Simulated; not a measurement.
# BF (singlet): wave-function methods side by side at distance B1–F2 = 3.379 Å, cc-pVDZ

Aim: climb from Hartree-Fock through coupled cluster and multireference methods for BF (singlet) at one geometry and basis, and see what each rung misses.

Program: an electronic-structure code, Gaussian basis. Level of theory: cc-pVDZ, core rule «outside noble gas», up to 2 orbitals frozen. These are calculated values, not measurements.

Plan: UHF; CCSD(T) on RHF; CCSD(T) on UHF; BCCD(T) on RHF; CISD; CCSDT(Q) on RHF; CCSDT(Q) on UHF; CCSDTQ on RHF; CASSCF and MRCISD+Q, 2 electrons in 2 orbitals; CASSCF and NEVPT2, 2 electrons in 2 orbitals; CASSCF and MRCISD+Q, 10 electrons in 8 orbitals; CASSCF and NEVPT2, 10 electrons in 8 orbitals.

32 further runs of the same task are left out: 14 for a known fault of the program, 14 that didn't finish, 4 set aside as unsound or not needed.

### 1 The geometry

The geometry derives from a PBE0/def2-TZVP stationary point (not a proven minimum). One bond is set to the value named and the two fragments are kept rigid.

2 atoms, charge 0, spin multiplicity 1.

Atoms are counted from 1 here; the program's logs count them from 0.

No contacts short enough for the rule that draws bonds.

In the tables R marks a restricted determinant and U an unrestricted one; 'pair' is the active space of 2 electrons in 2 orbitals; 'valence' is the active space of 10 electrons in 8 orbitals; energies count from the table's Hartree-Fock row.

### 2 UHF

in.yaml

```yaml
crystal:
  periodic: [false, false, false]
  atoms:
    - {symbol: B, position_ang: [0.000000, 0.000000, 0.000000]}
    - {symbol: F, position_ang: [0.000000, 0.000000, 3.379000]}
basis:
  gaussian: {orbitals: cc-pVDZ}
magnetization: {spin_polarized: true, initial_magnetization: 0}
hamiltonian: {xc: hf}
output: {orbitals: {seedname: orbitals}}
```

Run with:

```bash
$ dft run in.yaml --threads 1 --pin off --events-out ev --progress --plain --max-ram 2393MiB
```

The program printed:

```text
Functional definition: HF
  name "HF"
  cite "Fock, Z. Phys. 61, 126 (1930) doi:10.1007/BF01340294"
  parent pbe
  exchange = exact_x
  correlation = 0
263 factors; integrals over basis functions are off by at most 1.5e-4 eV
mean field evaluation 1: about -3365.3310 eV, gradient 2.8e1 eV
mean field evaluation 2: about -3365.3312 eV, gradient 2.8e1 eV
mean field evaluation 4: about -3367.9577 eV, gradient 5.0e0 eV
mean field evaluation 8: about -3368.5255 eV, gradient 9.0e-2 eV
mean field evaluation 16: about -3368.5249 eV, gradient 7.8e-4 eV
mean field evaluation 32: about -3371.6707 eV, gradient 2.4e-5 eV
mean field evaluation 64: about -3371.6354 eV, gradient 6.6e-2 eV
mean field evaluation 96: about -3371.1826 eV, gradient 8.3e0 eV
mean field evaluation 128: about -3371.6589 eV, gradient 1.0e-2 eV
mean field evaluation 160: about -3371.6590 eV, gradient 1.5e-6 eV
mean field evaluation 192: about -3366.2303 eV, gradient 3.6e0 eV
mean field evaluation 224: about -3368.5249 eV, gradient 2.5e-3 eV
mean field -3371.67072942 eV, -123.9066139055 hartree, gradient 5.1e-6 eV, S^2 0.997753; 5 other end points of the search recorded, 0 dependent functions left out
reference -3371.67072942 eV, -123.9066139055 hartree; 7, 7 occupied and 21, 21 virtual orbitals, 263 factors
Total energy: -3371.67072942 eV, -123.9066139055 hartree
```

Wall time 0.39 s (1 thread of Intel Xeon Platinum 8488C, shared host).

From the report: ⟨S²⟩ of the determinant 0.998 (pure singlet: 0.00). The determinant is far from a pure spin state, so its energy mixes those of several spin states (harmless only where they are near-degenerate, as at dissociation).

The unrestricted solution breaks the spin symmetry, so the restricted determinant is unstable here.

### 3 CCSD(T) on RHF

in.yaml

```yaml
crystal:
  periodic: [false, false, false]
  atoms:
    - {symbol: B, position_ang: [0.000000, 0.000000, 0.000000]}
    - {symbol: F, position_ang: [0.000000, 0.000000, 3.379000]}
basis:
  gaussian: {orbitals: cc-pVDZ}
magnetization: {spin_polarized: false}
correlation: {method: ccsd_t, electrons: outside_noble_gas}
```

The command is unchanged.

The program printed, shortened:

```text
Functional definition: HF
  name "HF"
  cite "Fock, Z. Phys. 61, 126 (1930) doi:10.1007/BF01340294"
  parent pbe
[...]
263 factors; integrals over basis functions are off by at most 1.5e-4 eV
[...]
mean field -3368.52486038 eV, -123.7910053507 hartree, gradient 3.2e-6 eV, S^2 0.000000; 0 other end points of the search recorded, 0 dependent functions left out; unrestricted orbitals would lower it
[...]
unrestricted determinant -3371.67072941 eV, -123.9066139053 hartree, S^2 0.9978
2 core orbitals not correlated: weight in the atoms' cores, before any rotation towards them, 1.000 or more for the frozen orbitals, at most 0.000 for the correlated occupied ones
reference -3368.52486038 eV, -123.7910053507 hartree; 5, 5 occupied and 21, 21 virtual orbitals, 263 factors
second order -7.17303302 eV of doubles, -0.00000000 eV of singles
cycle   1  -6.76042172 eV  change    2.9e-2 eV  update   2.9e-1
[...]
cycle  49  -8.29456128 eV  change    1.3e-6 eV  update   2.1e-6
perturbative correction -2.37451100 eV, -0.0872616698 hartree
WARN: the results are in doubt because among natural orbitals full CI differs from the method by +0.132 eV
Total energy: -3379.19393265 eV, -124.1830865251 hartree
In doubt: among natural orbitals full CI differs from the method by +0.132 eV
```

It took 0.42 s on 1 thread of Intel Xeon Platinum 8488C, shared host.

From the report: correlation -10.6691 eV; T1 0.170; largest double amplitude 0.67. Mind the lines of doubt at the end of the log.

### 4 CCSD(T) on UHF

in.yaml, as its differences from that of step 3:

```diff
@@ -7,3 +7,3 @@
   gaussian: {orbitals: cc-pVDZ}
-magnetization: {spin_polarized: false}
+magnetization: {spin_polarized: true, initial_magnetization: 0}
 correlation: {method: ccsd_t, electrons: outside_noble_gas}
```

The command is unchanged.

The program printed, shortened:

```text
Functional definition: HF
  name "HF"
  cite "Fock, Z. Phys. 61, 126 (1930) doi:10.1007/BF01340294"
  parent pbe
[...]
263 factors; integrals over basis functions are off by at most 1.5e-4 eV
[...]
mean field -3371.67072942 eV, -123.9066139055 hartree, gradient 2.4e-6 eV, S^2 0.997753; 23 other end points of the search recorded, 0 dependent functions left out
determinant -3371.67072942 eV, -123.9066139055 hartree, with singles and doubles -3377.43244696 eV, -124.1183531200 hartree
determinant -3371.65897444 eV, -123.9061819180 hartree, with singles and doubles -3377.39134572 eV, -124.1168426771 hartree
determinant -3371.65057172 eV, -123.9058731240 hartree, with singles and doubles -3377.38130120 eV, -124.1164735477 hartree
determinant -3371.62225831 eV, -123.9048326253 hartree, with singles and doubles -3377.35017456 eV, -124.1153296649 hartree
[...]
determinant -3371.62225831 eV, -123.9048326253 hartree, with singles and doubles -3377.35003373 eV, -124.1153244897 hartree
determinant -3371.59328787 eV, -123.9037679812 hartree, with singles and doubles -3377.32314077 eV, -124.1143361915 hartree
determinant -3368.52486038 eV, -123.7910053507 hartree, with singles and doubles -3376.81942453 eV, -124.0958249609 hartree
2 core orbitals not correlated: weight in the atoms' cores, before any rotation towards them, 1.000 or more for the frozen orbitals, at most 0.000 for the correlated occupied ones
reference -3371.67072942 eV, -123.9066139055 hartree; 5, 5 occupied and 21, 21 virtual orbitals, 263 factors
second order -4.84909989 eV of doubles, -0.00000000 eV of singles
cycle   1  -5.76748776 eV  change    1.5e-6 eV  update   6.6e-6
perturbative correction -0.05279795 eV, -0.0019402890 hartree
WARN: the results are in doubt because among natural orbitals the method converges to other amplitudes
Total energy: -3377.49101512 eV, -124.1205054602 hartree
In doubt: among natural orbitals the method converges to other amplitudes
```

Run time: 3.6 s. Hardware: 1 thread of Intel Xeon Platinum 8488C, shared host.

From the report: ⟨S²⟩ of the determinant 0.998 (pure singlet: 0.00); correlation -5.8203 eV; T1 0.021; largest double amplitude 0.13. The determinant is far from a pure spin state, so its energy mixes those of several spin states (harmless only where they are near-degenerate, as at dissociation). The program marks this result as in doubt; its last lines say why.

### 5 BCCD(T) on RHF

in.yaml

```yaml
crystal:
  periodic: [false, false, false]
  atoms:
    - {symbol: B, position_ang: [0.000000, 0.000000, 0.000000]}
    - {symbol: F, position_ang: [0.000000, 0.000000, 3.379000]}
basis:
  gaussian: {orbitals: cc-pVDZ}
magnetization: {spin_polarized: false}
correlation: {method: bccd_t, electrons: outside_noble_gas}
```

Same command.

The program printed, shortened:

```text
Functional definition: HF
  name "HF"
  cite "Fock, Z. Phys. 61, 126 (1930) doi:10.1007/BF01340294"
  parent pbe
[...]
263 factors; integrals over basis functions are off by at most 1.5e-4 eV
[...]
mean field -3368.52486038 eV, -123.7910053507 hartree, gradient 3.2e-6 eV, S^2 0.000000; 0 other end points of the search recorded, 0 dependent functions left out; unrestricted orbitals would lower it
[...]
unrestricted determinant -3371.67072941 eV, -123.9066139053 hartree, S^2 0.9978
2 core orbitals not correlated: weight in the atoms' cores, before any rotation towards them, 1.000 or more for the frozen orbitals, at most 0.000 for the correlated occupied ones
reference -3368.52486038 eV, -123.7910053507 hartree; 5, 5 occupied and 21, 21 virtual orbitals, 263 factors
second order -7.17303302 eV of doubles, -0.00000000 eV of singles
cycle   1  -6.49582439 eV  change    2.9e-1 eV  update   2.9e-1
[...]
cycle  59  -8.33553747 eV  change   -9.4e-7 eV  update   9.1e-7
perturbative correction -0.70304307 eV, -0.0258363563 hartree
WARN: these amplitudes may be one of several solutions (largest doubles amplitude 0.51, level shift 10.42 eV)
Total energy: -3377.56344092 eV, -124.1231670591 hartree
```

Run time: 0.63 s. Hardware: 1 thread of Intel Xeon Platinum 8488C, shared host.

From the report: correlation -9.0386 eV; largest double amplitude 0.51. The report flags that the cluster equations may have other roots.

### 6 CISD

in.yaml

```yaml
crystal:
  periodic: [false, false, false]
  atoms:
    - {symbol: B, position_ang: [0.000000, 0.000000, 0.000000]}
    - {symbol: F, position_ang: [0.000000, 0.000000, 3.379000]}
basis:
  gaussian: {orbitals: cc-pVDZ}
correlation: {active_space: {ras: {orbitals: [5, 0, 21], electrons: 10, max_holes: 2, max_particles: 2}, fixed_orbitals: true}}
```

The command is unchanged.

The program printed:

```text
Functional definition: HF
  name "HF"
  cite "Fock, Z. Phys. 61, 126 (1930) doi:10.1007/BF01340294"
  parent pbe
  exchange = exact_x
  correlation = 0
263 factors; integrals over basis functions are off by at most 1.5e-4 eV
mean field evaluation 1: about -3365.3310 eV, gradient 4.0e1 eV
mean field evaluation 2: about -3365.3312 eV, gradient 4.0e1 eV
mean field evaluation 4: about -3367.9577 eV, gradient 7.0e0 eV
mean field evaluation 8: about -3368.5143 eV, gradient 7.0e-1 eV
mean field -3368.52486038 eV, -123.7910053507 hartree, gradient 3.2e-6 eV, S^2 0.000000; 0 other end points of the search recorded, 0 dependent functions left out
reference -3368.52486038 eV, -123.7910053507 hartree; 7, 7 occupied and 21, 21 virtual orbitals, 263 factors
state -3375.67941607 eV, -124.0539304230 hartree
Total energy: -3375.67941607 eV, -124.0539304230 hartree
```

Run time: 0.51 s. Hardware: 1 thread of Intel Xeon Platinum 8488C, shared host.

From the report: 4,140 determinants.

### 7 CCSDT(Q) on RHF

in.yaml

```yaml
crystal:
  periodic: [false, false, false]
  atoms:
    - {symbol: B, position_ang: [0.000000, 0.000000, 0.000000]}
    - {symbol: F, position_ang: [0.000000, 0.000000, 3.379000]}
basis:
  gaussian: {orbitals: cc-pVDZ}
magnetization: {spin_polarized: false}
correlation: {method: ccsdt_q, electrons: outside_noble_gas}
```

The command is unchanged.

The program printed, shortened:

```text
Functional definition: HF
  name "HF"
  cite "Fock, Z. Phys. 61, 126 (1930) doi:10.1007/BF01340294"
  parent pbe
[...]
426 factors; integrals over basis functions are off by at most 1.3e-7 eV
[...]
mean field -3368.52486282 eV, -123.7910054405 hartree, gradient 3.2e-6 eV, S^2 0.000000; 0 other end points of the search recorded, 0 dependent functions left out; unrestricted orbitals would lower it
[...]
unrestricted determinant -3371.67073219 eV, -123.9066140074 hartree, S^2 0.9978
2 core orbitals not correlated: weight in the atoms' cores, before any rotation towards them, 1.000 or more for the frozen orbitals, at most 0.000 for the correlated occupied ones
reference -3368.52486282 eV, -123.7910054405 hartree; 5, 5 occupied and 21, 21 virtual orbitals, 426 factors
second order -7.17305185 eV of doubles, -0.00000000 eV of singles
cycle   1  -6.76042864 eV  change    2.9e-2 eV  update   3.0e-1
[...]
cycle  79  -9.01666099 eV  change   -1.2e-8 eV  update   1.9e-7
perturbative correction -0.39802795 eV, -0.0146272574 hartree
WARN: the results are in doubt because among natural orbitals full CI differs from the method by +0.165 eV
Total energy: -3377.93955176 eV, -124.1369888777 hartree
In doubt: among natural orbitals full CI differs from the method by +0.165 eV
```

Wall time 3.9 s (1 thread of Intel Xeon Platinum 8488C, shared host).

From the report: correlation -9.4147 eV; T1 0.203; largest double amplitude 0.98. The program marks this result as in doubt; its last lines say why.

### 8 CCSDT(Q) on UHF

in.yaml, as its differences from that of step 7:

```diff
@@ -7,3 +7,3 @@
   gaussian: {orbitals: cc-pVDZ}
-magnetization: {spin_polarized: false}
+magnetization: {spin_polarized: true, initial_magnetization: 0}
 correlation: {method: ccsdt_q, electrons: outside_noble_gas}
```

The command is unchanged.

The program printed, shortened:

```text
Functional definition: HF
  name "HF"
  cite "Fock, Z. Phys. 61, 126 (1930) doi:10.1007/BF01340294"
  parent pbe
[...]
426 factors; integrals over basis functions are off by at most 1.3e-7 eV
[...]
mean field -3371.67073219 eV, -123.9066140075 hartree, gradient 2.2e-9 eV, S^2 0.997753; 25 other end points of the search recorded, 0 dependent functions left out
determinant -3371.67073219 eV, -123.9066140075 hartree, with singles and doubles -3377.43246119 eV, -124.1183536429 hartree
determinant -3371.65898499 eV, -123.9061823058 hartree, with singles and doubles -3377.39136829 eV, -124.1168435067 hartree
determinant -3371.65058544 eV, -123.9058736279 hartree, with singles and doubles -3377.38132674 eV, -124.1164744865 hartree
determinant -3371.62227439 eV, -123.9048332163 hartree, with singles and doubles -3377.35020219 eV, -124.1153306802 hartree
[...]
determinant -3371.62227439 eV, -123.9048332163 hartree, with singles and doubles -3377.35006149 eV, -124.1153255096 hartree
determinant -3371.59329345 eV, -123.9037681862 hartree, with singles and doubles -3377.32315805 eV, -124.1143368264 hartree
determinant -3368.52486282 eV, -123.7910054405 hartree, with singles and doubles -3376.81944884 eV, -124.0958258545 hartree
2 core orbitals not correlated: weight in the atoms' cores, before any rotation towards them, 1.000 or more for the frozen orbitals, at most 0.000 for the correlated occupied ones
reference -3371.67073219 eV, -123.9066140075 hartree; 5, 5 occupied and 21, 21 virtual orbitals, 426 factors
second order -4.84911582 eV of doubles, -0.00000000 eV of singles
cycle   1  -5.43025917 eV  change   -5.8e-1 eV  update   7.0e-2
[...]
cycle  48  -5.90141430 eV  change   -2.2e-7 eV  update   1.1e-6
perturbative correction -0.04674502 eV, -0.0017178477 hartree
WARN: these amplitudes may be one of several solutions (largest doubles amplitude 0.57, level shift 0.00 eV)
Total energy: -3377.61889151 eV, -124.1252048307 hartree
```

It took 17 s on 1 thread of Intel Xeon Platinum 8488C, shared host.

From the report: ⟨S²⟩ of the determinant 0.998 (pure singlet: 0.00); correlation -5.9482 eV; T1 0.055; largest double amplitude 0.57. The determinant is far from a pure spin state, so its energy mixes those of several spin states (harmless only where they are near-degenerate, as at dissociation). The report flags that the cluster equations may have other roots.

### 9 CCSDTQ on RHF

in.yaml

```yaml
crystal:
  periodic: [false, false, false]
  atoms:
    - {symbol: B, position_ang: [0.000000, 0.000000, 0.000000]}
    - {symbol: F, position_ang: [0.000000, 0.000000, 3.379000]}
basis:
  gaussian: {orbitals: cc-pVDZ}
magnetization: {spin_polarized: false}
correlation: {method: ccsdtq, electrons: outside_noble_gas}
```

The command is unchanged.

The program printed, shortened:

```text
Functional definition: HF
  name "HF"
  cite "Fock, Z. Phys. 61, 126 (1930) doi:10.1007/BF01340294"
  parent pbe
[...]
426 factors; integrals over basis functions are off by at most 1.3e-7 eV
[...]
mean field -3368.52486282 eV, -123.7910054405 hartree, gradient 3.2e-6 eV, S^2 0.000000; 0 other end points of the search recorded, 0 dependent functions left out; unrestricted orbitals would lower it
[...]
unrestricted determinant -3371.67073219 eV, -123.9066140074 hartree, S^2 0.9978
2 core orbitals not correlated: weight in the atoms' cores, before any rotation towards them, 1.000 or more for the frozen orbitals, at most 0.000 for the correlated occupied ones
reference -3368.52486282 eV, -123.7910054405 hartree; 5, 5 occupied and 21, 21 virtual orbitals, 426 factors
second order -7.17305185 eV of doubles, -0.00000000 eV of singles
cycle   1  -6.76042864 eV  change    2.9e-2 eV  update   3.0e-1
[...]
cycle 210  -9.08369590 eV  change    2.9e-9 eV  update   8.1e-8
WARN: these amplitudes may be one of several solutions (largest doubles amplitude 0.90, level shift 20.85 eV)
Total energy: -3377.60855873 eV, -124.1248251078 hartree
```

Run time: 9.3 min. Hardware: 1 thread of Intel Xeon Platinum 8488C, shared host; peak memory 0.56 GiB.

From the report: correlation -9.0837 eV; T1 0.208; largest double amplitude 0.90. The report flags that the cluster equations may have other roots.

### 10 CASSCF and MRCISD+Q, 2 electrons in 2 orbitals

in.yaml, as its differences from that of step 9:

```diff
@@ -7,3 +7,2 @@
   gaussian: {orbitals: cc-pVDZ}
-magnetization: {spin_polarized: false}
-correlation: {method: ccsdtq, electrons: outside_noble_gas}
+correlation: {method: fic_mrcisd_q, electrons: outside_noble_gas, active_space: {window: {electrons: 2, orbitals: 2}}}
```

Same command.

The program printed, shortened:

```text
Functional definition: HF
  name "HF"
  cite "Fock, Z. Phys. 61, 126 (1930) doi:10.1007/BF01340294"
  parent pbe
[...]
263 factors; integrals over basis functions are off by at most 1.5e-4 eV
[...]
mean field -3368.52486038 eV, -123.7910053507 hartree, gradient 3.2e-6 eV, S^2 0.000000; 0 other end points of the search recorded, 0 dependent functions left out; unrestricted orbitals would lower it
reference -3368.52486038 eV, -123.7910053507 hartree; 7, 7 occupied and 21, 21 virtual orbitals, 263 factors
state -3371.55421029 eV, -123.9023319066 hartree
contracted CI cycle   1: correlation 0.00000000 eV, 0.0000000000 hartree, residual 2.71e1 eV
contracted CI cycle   2: correlation -5.44102944 eV, -0.1999541440 hartree, residual 2.82e0 eV
contracted CI cycle   3: correlation -5.56591167 eV, -0.2045434813 hartree, residual 8.93e-1 eV
[...]
contracted CI cycle  14: correlation -6.69272654 eV, -0.2459531640 hartree, residual 3.52e-3 eV
contracted CI cycle  15: correlation -6.69272684 eV, -0.2459531750 hartree, residual 2.38e-3 eV
contracted CI cycle  16: correlation -6.69272693 eV, -0.2459531781 hartree, residual 9.04e-4 eV
contracted CI cycle  17: correlation -6.69272694 eV, -0.2459531786 hartree, residual 4.23e-4 eV
contracted CI cycle  18: correlation -6.69272694 eV, -0.2459531787 hartree, residual 2.20e-4 eV
contracted CI cycle  19: correlation -6.69272695 eV, -0.2459531788 hartree, residual 1.43e-4 eV
contracted CI cycle  20: correlation -6.69272695 eV, -0.2459531788 hartree, residual 1.10e-4 eV
contracted CI cycle  21: correlation -6.69272695 eV, -0.2459531788 hartree, residual 6.91e-5 eV
state -3369.13170849 eV, -123.8133066077 hartree; corrected -3377.15917312 eV, -124.1083104916 hartree
state -3371.55421029 eV, -123.9023319066 hartree; corrected -3377.57323858 eV, -124.1235271163 hartree
Total energy: -3377.57323858 eV, -124.1235271163 hartree
```

It took 0.6 s on 1 thread of Intel Xeon Platinum 8488C, shared host.

From the report: 4 determinants; active occupations 1.25, 0.75.

### 11 CASSCF and NEVPT2, 2 electrons in 2 orbitals

in.yaml

```yaml
crystal:
  periodic: [false, false, false]
  atoms:
    - {symbol: B, position_ang: [0.000000, 0.000000, 0.000000]}
    - {symbol: F, position_ang: [0.000000, 0.000000, 3.379000]}
basis:
  gaussian: {orbitals: cc-pVDZ}
correlation: {method: sc_nevpt2, electrons: outside_noble_gas, active_space: {window: {electrons: 2, orbitals: 2}}}
```

The command is unchanged.

The program printed, shortened:

```text
Functional definition: HF
  name "HF"
  cite "Fock, Z. Phys. 61, 126 (1930) doi:10.1007/BF01340294"
  parent pbe
[...]
263 factors; integrals over basis functions are off by at most 1.5e-4 eV
[...]
mean field -3368.52486038 eV, -123.7910053507 hartree, gradient 3.2e-6 eV, S^2 0.000000; 0 other end points of the search recorded, 0 dependent functions left out; unrestricted orbitals would lower it
reference -3368.52486038 eV, -123.7910053507 hartree; 7, 7 occupied and 21, 21 virtual orbitals, 263 factors
state -3371.55421029 eV, -123.9023319066 hartree
state -3371.55421029 eV, -123.9023319066 hartree; corrected -3376.63566746 eV, -124.0890720133 hartree
state -3369.13170849 eV, -123.8133066077 hartree
state -3369.13170849 eV, -123.8133066077 hartree; corrected -3375.72911484 eV, -124.0557568189 hartree
state -3371.55421029 eV, -123.9023319066 hartree; corrected -3376.63566746 eV, -124.0890720133 hartree
Total energy: -3376.63566746 eV, -124.0890720133 hartree
```

Run time: 0.27 s. Hardware: 1 thread of Intel Xeon Platinum 8488C, shared host.

From the report: 4 determinants; active occupations 1.25, 0.75.

[end of part 1 of 2]
